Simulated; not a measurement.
**PbCl2 (Pnma, No. 62)**

All values below come from HSE06 (PAW).

Run with plane-wave cutoff 500 eV, 6×4×4 k mesh (along the axes of the cell as run), gaussian smearing 0.02 eV, scalar-relativistic PAW data made under PBE.

Cell (relaxed with r²SCAN):

```xyz
12
Lattice="4.5496 0.0000 0.0000 0.0000 7.6727 0.0000 0.0000 0.0000 9.1791" Properties=species:S:1:pos:R:3 pbc="T T T"
Pb     1.1374     5.6523     5.4130
Pb     1.1374     1.8160     8.3556
Pb     3.4122     2.0204     3.7660
Pb     3.4122     5.8567     0.8235
Cl     1.1374     4.9256     8.4622
Cl     1.1374     1.0893     5.3064
Cl     3.4122     2.7471     0.7169
Cl     3.4122     6.5834     3.8726
Cl     1.1374     3.9647     3.1415
Cl     1.1374     0.1284     1.4481
Cl     3.4122     3.7080     6.0376
Cl     3.4122     7.5443     7.7310
```

```json
{
  "band_gap": "4.85 eV (on the SCF k mesh)"
}
```

Measured, for comparison: band gap 4.86 eV (temperature not stated, no zero-point or thermal correction; as tabulated in Jishi et al. (2016), arXiv:1606.03425).

Note: cell and atoms aren't relaxed at this level (largest force component 0.06 eV/Å, pressure 0.4 GPa).

Spin–orbit coupling is not included; with these elements it can move the gap by several tenths of an eV or more.

The result took about 50 core-minutes (a rough figure).
